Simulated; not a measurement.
# NO (quartet): correlated methods under varied settings at distance N1–O2 = 1.903 Å, part 2 of 2

Gaussian basis; the settings change from run to run.

## Step 5: BCCD(T) on UHF/6-31G

in.yaml

```yaml
crystal:
  periodic: [false, false, false]
  atoms:
    - {symbol: N, position_ang: [0.000000, 0.000000, 0.000000]}
    - {symbol: O, position_ang: [0.000000, 0.000000, 1.903000]}
basis:
  gaussian: {orbitals: 6-31G, point_charges: [{charge: 1.00, position_ang: [3.263, -0.430, -0.196]}]}
magnetization: {spin_polarized: true, initial_magnetization: 3}
correlation: {method: bccd_t, electrons: outside_noble_gas, diis_vectors: 2}
output: {forces: true}
```

Started as:

```bash
> dft run in.yaml --threads 1 --pin off --events-out ev --progress --plain --max-ram 2393MiB
```

What it wrote:

```text
Functional definition: HF
  name "HF"
  cite "Fock, Z. Phys. 61, 126 (1930) doi:10.1007/BF01340294"
  parent pbe
  exchange = exact_x
  correlation = 0
207 factors; integrals over basis functions are off by at most 1.4e-4 eV
mean field evaluation 1: about -3510.4813 eV, gradient 9.4e0 eV
mean field evaluation 2: about -3510.4871 eV, gradient 9.4e0 eV
mean field evaluation 4: about -3511.4116 eV, gradient 3.6e0 eV
mean field evaluation 8: about -3511.6695 eV, gradient 1.3e0 eV
mean field evaluation 16: about -3512.6882 eV, gradient 4.4e-3 eV
mean field evaluation 32: about -3513.2852 eV, gradient 4.6e-4 eV
mean field evaluation 64: about -3511.1323 eV, gradient 5.1e0 eV
mean field evaluation 96: about -3513.2798 eV, gradient 2.5e-1 eV
mean field evaluation 128: about -3513.2270 eV, gradient 3.4e-6 eV
mean field evaluation 160: about -3512.6411 eV, gradient 2.5e-1 eV
mean field evaluation 192: about -3511.4541 eV, gradient 1.8e-1 eV
mean field evaluation 224: about -3512.6882 eV, gradient 2.4e-4 eV
mean field evaluation 256: about -3512.0166 eV, gradient 5.3e-4 eV
mean field evaluation 288: about -3511.2865 eV, gradient 6.2e-1 eV
mean field evaluation 320: about -3511.3201 eV, gradient 8.4e-4 eV
mean field evaluation 352: about -3512.0132 eV, gradient 9.8e-2 eV
mean field evaluation 384: about -3511.1195 eV, gradient 6.5e-2 eV
mean field evaluation 416: about -3510.9412 eV, gradient 2.5e-2 eV
mean field evaluation 448: about -3510.4149 eV, gradient 2.7e0 eV
mean field evaluation 480: about -3512.0554 eV, gradient 1.2e-2 eV
mean field evaluation 512: about -3509.7882 eV, gradient 1.1e0 eV
mean field evaluation 544: about -3512.1109 eV, gradient 4.9e-4 eV
mean field evaluation 576: about -3512.0576 eV, gradient 3.0e-1 eV
mean field evaluation 608: about -3511.5932 eV, gradient 3.0e-3 eV
mean field evaluation 640: about -3511.0535 eV, gradient 4.3e-3 eV
mean field evaluation 672: about -3510.5107 eV, gradient 1.6e-1 eV
mean field evaluation 704: about -3511.0798 eV, gradient 4.3e-3 eV
mean field evaluation 736: about -3510.0101 eV, gradient 5.7e0 eV
mean field evaluation 768: about -3511.6539 eV, gradient 1.9e-3 eV
mean field evaluation 800: about -3510.9316 eV, gradient 1.3e-1 eV
mean field -3513.28517401 eV, -129.1108487546 hartree, gradient 9.7e-7 eV, S^2 4.512768; 33 other end points of the search recorded, 0 dependent functions left out
determinant -3513.28517401 eV, -129.1108487546 hartree, with singles and doubles -3517.07599406 eV, -129.2501588218 hartree
determinant -3513.22695171 eV, -129.1087091247 hartree, with singles and doubles -3517.01033402 eV, -129.2477458600 hartree
determinant -3512.68815773 eV, -129.0889088110 hartree, with singles and doubles -3516.94352964 eV, -129.2452908444 hartree
determinant -3512.11085793 eV, -129.0676934347 hartree, with singles and doubles -3515.02012030 eV, -129.1746068549 hartree
determinant -3512.05543565 eV, -129.0656567035 hartree, with singles and doubles -3514.96112725 eV, -129.1724389003 hartree
determinant -3512.01657580 eV, -129.0642286304 hartree, with singles and doubles -3515.30216523 eV, -129.1849718148 hartree
determinant -3512.01315959 eV, -129.0641030868 hartree, with singles and doubles -3515.30431895 eV, -129.1850509624 hartree
determinant -3511.59322401 eV, -129.0486707388 hartree, with singles and doubles -3517.04451666 eV, -129.2490020487 hartree
determinant -3511.46077667 eV, -129.0438033892 hartree, with singles and doubles -3515.10088313 eV, -129.1775748341 hartree
determinant -3511.32006681 eV, -129.0386323969 hartree, with singles and doubles -3515.11977435 eV, -129.1782690735 hartree
determinant -3511.29759665 eV, -129.0378066338 hartree, with singles and doubles -3514.10044279 eV, -129.1408093296 hartree
determinant -3511.25786943 eV, -129.0363466855 hartree, with singles and doubles -3514.57828522 eV, -129.1583697152 hartree
determinant -3511.11626400 eV, -129.0311427819 hartree, with singles and doubles -3513.43000227 eV, -129.1161710949 hartree
determinant -3511.07976410 eV, -129.0298014353 hartree, with singles and doubles -3514.32421610 eV, -129.1490328473 hartree
determinant -3511.05347563 eV, -129.0288353521 hartree, with singles and doubles -3513.34251080 eV, -129.1129558429 hartree
determinant -3510.94117084 eV, -129.0247082269 hartree, with singles and doubles -3514.31037067 eV, -129.1485240368 hartree
determinant -3510.63960040 eV, -129.0136257177 hartree, with singles and doubles -3514.35006681 eV, -129.1499828433 hartree
determinant -3510.50908544 eV, -129.0088293813 hartree, with singles and doubles -3513.85807898 eV, -129.1319026239 hartree
determinant -3509.88787342 eV, -128.9860002607 hartree, with singles and doubles -3513.57426216 eV, -129.1214725481 hartree
determinant -3509.81739029 eV, -128.9834100534 hartree, with singles and doubles -3513.64036768 eV, -129.1239018812 hartree
determinant -3513.28517401 eV, -129.1108487546 hartree, with singles and doubles -3517.24147563 eV, -129.2562401574 hartree
determinant -3513.22695171 eV, -129.1087091247 hartree, with singles and doubles -3517.17493934 eV, -129.2537949939 hartree
determinant -3512.68815773 eV, -129.0889088110 hartree, with singles and doubles -3517.18696349 eV, -129.2542368731 hartree
determinant -3511.59322401 eV, -129.0486707388 hartree, with singles and doubles -3517.10957392 eV, -129.2513928592 hartree
2 core orbitals not correlated: weight in the atoms' cores, before any rotation towards them, 1.000 or more for the frozen orbitals, at most 0.000 for the correlated occupied ones
reference -3513.28517401 eV, -129.1108487546 hartree; 7, 4 occupied and 9, 12 virtual orbitals, 207 factors
second order -2.51335369 eV of doubles, -0.00000000 eV of singles
cycle   1  -4.19852315 eV  change   -2.4e-1 eV  update   1.1e-1
cycle   2  -4.12888885 eV  change    7.0e-2 eV  update   4.3e-2
cycle   3  -3.99783589 eV  change    1.3e-1 eV  update   2.8e-2
cycle   4  -3.91181407 eV  change    8.6e-2 eV  update   1.5e-2
cycle   5  -3.88866896 eV  change    2.3e-2 eV  update   7.6e-3
cycle   6  -3.87890359 eV  change    9.8e-3 eV  update   5.7e-3
cycle   7  -3.87613604 eV  change    2.8e-3 eV  update   4.4e-3
cycle   8  -3.87026452 eV  change    5.9e-3 eV  update   2.8e-3
cycle   9  -3.86451795 eV  change    5.7e-3 eV  update   1.8e-3
cycle  10  -3.85846990 eV  change    6.0e-3 eV  update   1.2e-3
cycle  11  -3.85518467 eV  change    3.3e-3 eV  update   9.3e-4
cycle  12  -3.85088347 eV  change    4.3e-3 eV  update   7.2e-4
cycle  13  -3.84906966 eV  change    1.8e-3 eV  update   5.3e-4
cycle  14  -3.84823508 eV  change    8.3e-4 eV  update   4.0e-4
cycle  15  -3.84853089 eV  change   -3.0e-4 eV  update   3.2e-4
cycle  16  -3.84899385 eV  change   -4.6e-4 eV  update   2.8e-4
cycle  17  -3.84966534 eV  change   -6.7e-4 eV  update   2.4e-4
cycle  18  -3.85034491 eV  change   -6.8e-4 eV  update   2.0e-4
cycle  19  -3.85069514 eV  change   -3.5e-4 eV  update   1.5e-4
cycle  20  -3.85064189 eV  change    5.3e-5 eV  update   1.1e-4
cycle  21  -3.85064520 eV  change   -3.3e-6 eV  update   8.5e-5
cycle  22  -3.85057513 eV  change    7.0e-5 eV  update   6.7e-5
cycle  23  -3.85055737 eV  change    1.8e-5 eV  update   6.2e-5
cycle  24  -3.85052672 eV  change    3.1e-5 eV  update   5.7e-5
cycle  25  -3.85053644 eV  change   -9.7e-6 eV  update   5.4e-5
cycle  26  -3.85055638 eV  change   -2.0e-5 eV  update   5.1e-5
cycle  27  -3.85061033 eV  change   -5.4e-5 eV  update   4.2e-5
cycle  28  -3.85061966 eV  change   -9.3e-6 eV  update   3.4e-5
cycle  29  -3.85064014 eV  change   -2.0e-5 eV  update   3.0e-5
cycle  30  -3.85067853 eV  change   -3.8e-5 eV  update   2.6e-5
cycle  31  -3.85072999 eV  change   -5.1e-5 eV  update   1.6e-5
cycle  32  -3.85075074 eV  change   -2.1e-5 eV  update   1.2e-5
cycle  33  -3.85078053 eV  change   -3.0e-5 eV  update   1.1e-5
cycle  34  -3.85080148 eV  change   -2.1e-5 eV  update   9.6e-6
cycle  35  -3.85082066 eV  change   -1.9e-5 eV  update   8.9e-6
cycle  36  -3.85083647 eV  change   -1.6e-5 eV  update   8.2e-6
cycle  37  -3.85086466 eV  change   -2.8e-5 eV  update   7.0e-6
cycle  38  -3.85086920 eV  change   -4.5e-6 eV  update   6.1e-6
cycle  39  -3.85087223 eV  change   -3.0e-6 eV  update   5.7e-6
cycle  40  -3.85086888 eV  change    3.4e-6 eV  update   4.7e-6
cycle  41  -3.85086821 eV  change    6.7e-7 eV  update   3.4e-6
cycle  42  -3.85086489 eV  change    3.3e-6 eV  update   2.9e-6
cycle  43  -3.85085871 eV  change    6.2e-6 eV  update   2.6e-6
cycle  44  -3.85085204 eV  change    6.7e-6 eV  update   2.2e-6
cycle  45  -3.85084636 eV  change    5.7e-6 eV  update   1.8e-6
cycle  46  -3.85083861 eV  change    7.7e-6 eV  update   1.5e-6
cycle  47  -3.85083682 eV  change    1.8e-6 eV  update   1.4e-6
cycle  48  -3.85082997 eV  change    6.9e-6 eV  update   1.3e-6
cycle  49  -3.85082512 eV  change    4.8e-6 eV  update   9.2e-7
cycle  50  -3.85082554 eV  change   -4.2e-7 eV  update   8.7e-7
cycle   1  -3.85082812 eV  update   4.4e-7
cycle   2  -3.85082811 eV  change    4.6e-9 eV  update   4.0e-7
cycle   3  -3.85082827 eV  change   -1.5e-7 eV  update   3.8e-7
cycle   4  -3.85082870 eV  change   -4.4e-7 eV  update   3.2e-7
cycle   5  -3.85082912 eV  change   -4.1e-7 eV  update   1.8e-7
cycle   6  -3.85082936 eV  change   -2.4e-7 eV  update   1.0e-7
cycle   7  -3.85082958 eV  change   -2.2e-7 eV  update   7.6e-8
cycle   8  -3.85082980 eV  change   -2.2e-7 eV  update   6.1e-8
cycle   9  -3.85083000 eV  change   -2.0e-7 eV  update   5.0e-8
cycle  10  -3.85083016 eV  change   -1.6e-7 eV  update   4.2e-8
cycle  11  -3.85083027 eV  change   -1.1e-7 eV  update   3.7e-8
cycle  12  -3.85083038 eV  change   -1.2e-7 eV  update   3.3e-8
cycle  13  -3.85083046 eV  change   -7.2e-8 eV  update   2.9e-8
perturbative correction -0.28603753 eV, -0.0105116854 hartree
the calculation of the forces begins
Total energy: -3517.42204200 eV, -129.2628758491 hartree
Atom 0 at     0.000000     0.000000     0.000000 Å, force    -0.002502     0.000330     1.095191 eV/Å
Atom 1 at     0.000000     0.000000     1.903000 Å, force     0.043675    -0.005755    -1.123136 eV/Å
Dipole moment:    -0.059848     0.007887    -0.042710 e Å
```

Wall time 2.5 s (1 thread of Arm Neoverse V2, shared host).

From the report: ⟨S²⟩ of the determinant 4.513 (pure quartet: 3.75); correlation -4.1369 eV; largest double amplitude 0.28. The determinant is far from a pure spin state, so its energy mixes those of several spin states (harmless only where they are near-degenerate, as at dissociation).

## Step 6: CCSDT(Q)/6-31G

in.yaml

```yaml
crystal:
  periodic: [false, false, false]
  atoms:
    - {symbol: N, position_ang: [0.000000, 0.000000, 0.000000]}
    - {symbol: O, position_ang: [0.000000, 0.000000, 1.903000]}
basis:
  gaussian: {orbitals: 6-31G}
magnetization: {spin_polarized: false, initial_magnetization: 3}
hamiltonian: {xc: {name: r2SCAN}}
correlation: {method: ccsdt_q, electrons: outside_noble_gas}
scf: {omitted_lower_state_checks: [cluster_reference]}
```

The command is unchanged.

What it wrote:

```text
Functional definition: r2SCAN
  name "r2SCAN"
  cite "Furness, Kaplan, Ning, Perdew & Sun, J. Phys. Chem. Lett. 11, 8208 (2020) doi:10.1021/acs.jpclett.0c02405"
  cite "Furness, Kaplan, Ning, Perdew & Sun, J. Phys. Chem. Lett. 11, 9248 (2020) doi:10.1021/acs.jpclett.0c03077"
  parent r2scan
  parameter k0 = 0.174
  parameter k1 = 0.065
  parameter a1 = 4.9479
  exchange = r2scan_x(k0 = k0, k1 = k1, a1 = a1)
  correlation = r2scan_c
these checks for a lower state are left out or cut short: cluster_reference
335 factors; integrals over basis functions are off by at most 2.7e-8 eV
mean field evaluation 1: about -3525.8889 eV, gradient 1.5e1 eV
mean field evaluation 2: about -3525.8893 eV, gradient 1.5e1 eV
mean field evaluation 4: about -3526.0680 eV, gradient 1.1e1 eV
mean field evaluation 8: about -3526.3771 eV, gradient 3.3e0 eV
mean field evaluation 16: about -3526.4782 eV, gradient 1.0e-3 eV
mean field evaluation 32: about -3526.4782 eV, gradient 7.4e-7 eV
mean field -3526.47819166 eV, -129.5956832106 hartree, gradient 7.4e-6 eV, S^2 3.750000; 4 other end points of the search recorded, 0 dependent functions left out
2 core orbitals not correlated: weight in the atoms' cores, before any rotation towards them, 1.000 or more for the frozen orbitals, at most 0.000 for the correlated occupied ones
reference -3510.99590349 eV, -129.0267196147 hartree; 7, 4 occupied and 9, 12 virtual orbitals, 335 factors
second order -5.50165142 eV of doubles, -0.49627351 eV of singles
cycle   1  -5.25826444 eV  change    1.5e-1 eV  update   1.3e-1
cycle   2  -5.71417122 eV  change   -4.6e-1 eV  update   8.9e-2
cycle   3  -6.16795629 eV  change   -4.5e-1 eV  update   3.9e-2
cycle   4  -6.18247366 eV  change   -1.5e-2 eV  update   2.2e-2
cycle   5  -6.24191336 eV  change   -5.9e-2 eV  update   1.8e-2
cycle   6  -6.34034522 eV  change   -9.8e-2 eV  update   1.5e-2
cycle   7  -6.38235493 eV  change   -4.2e-2 eV  update   1.0e-2
cycle   8  -6.40647637 eV  change   -2.4e-2 eV  update   6.2e-3
cycle   9  -6.42868715 eV  change   -2.2e-2 eV  update   4.1e-3
cycle  10  -6.42620346 eV  change    2.5e-3 eV  update   2.6e-3
cycle  11  -6.43542643 eV  change   -9.2e-3 eV  update   1.5e-3
cycle  12  -6.43489263 eV  change    5.3e-4 eV  update   7.5e-4
cycle  13  -6.43509180 eV  change   -2.0e-4 eV  update   4.3e-4
cycle  14  -6.43588559 eV  change   -7.9e-4 eV  update   2.9e-4
cycle  15  -6.43562661 eV  change    2.6e-4 eV  update   2.0e-4
cycle  16  -6.43542765 eV  change    2.0e-4 eV  update   1.1e-4
cycle  17  -6.43528657 eV  change    1.4e-4 eV  update   6.2e-5
cycle  18  -6.43515138 eV  change    1.4e-4 eV  update   3.4e-5
cycle  19  -6.43517135 eV  change   -2.0e-5 eV  update   2.0e-5
cycle  20  -6.43521056 eV  change   -3.9e-5 eV  update   1.2e-5
cycle  21  -6.43521424 eV  change   -3.7e-6 eV  update   7.8e-6
cycle  22  -6.43522810 eV  change   -1.4e-5 eV  update   5.8e-6
cycle  23  -6.43523089 eV  change   -2.8e-6 eV  update   4.3e-6
cycle  24  -6.43522875 eV  change    2.1e-6 eV  update   3.1e-6
cycle  25  -6.43522838 eV  change    3.7e-7 eV  update   1.9e-6
cycle  26  -6.43522616 eV  change    2.2e-6 eV  update   1.2e-6
cycle  27  -6.43522541 eV  change    7.5e-7 eV  update   6.6e-7
cycle  28  -6.43522540 eV  change    1.4e-8 eV  update   4.2e-7
perturbative correction -0.05058045 eV, -0.0018587973 hartree
WARN: these amplitudes may be one of several solutions (largest doubles amplitude 0.30, level shift 2.79 eV)
Total energy: -3517.48170934 eV, -129.2650685835 hartree
Checks for a lower state left out: cluster_reference
```

Run time: 5.5 s. Hardware: 1 thread of Arm Neoverse V2, shared host.

From the report: correlation -6.4858 eV; T1 0.024; largest double amplitude 0.30. The orbitals are Kohn-Sham ones, so correlation energy and T1 don't compare with those on Hartree-Fock orbitals. The report flags that the cluster equations may have other roots.

## Step 7: All runs side by side

Where basis and cores are those of an earlier FCI/6-31G run (-3517.4984 eV), and the state is the same kind, the miss against it is given. † marks a result that the program doubts.

```
                                       level         correlated  functions  energy (eV)  from FCI (meV)    time
         BCCD(T)/STO-3G (on PBE0 orbitals) †                all         10   -3470.2070                  0.45 s
                                  HF/cc-pVDZ                            28   -3512.2181                  0.27 s
 CASSCF(9,7)/6-31G* (mean of several states)                            30   -3513.3985                  0.21 s
BCCD(T) on UHF/6-31G (beside a point charge)  outside noble gas         18   -3517.4220                   2.5 s
       CCSDT(Q)/6-31G (on r2SCAN orbitals) †  outside noble gas         18   -3517.4817            16.7   5.5 s
```

## Step 8: What came out

What follows sums up all 2 parts.

| quantity | value |
| --- | --- |
| runs | 5 |
| quickest | CASSCF(9,7)/6-31G* (mean of several states), 0.21 s |
| slowest | CCSDT(Q)/6-31G (on r2SCAN orbitals) †, 5.5 s |

**Reading.** Total energies in different bases, with other cores or another treatment of relativity can't be set against each other. CCSDT(Q)/6-31G (on r2SCAN orbitals) † took 26 times as long as CASSCF(9,7)/6-31G* (mean of several states); the jobs differ in more than the method. Cores frozen from Kohn-Sham orbitals shift the total energy.
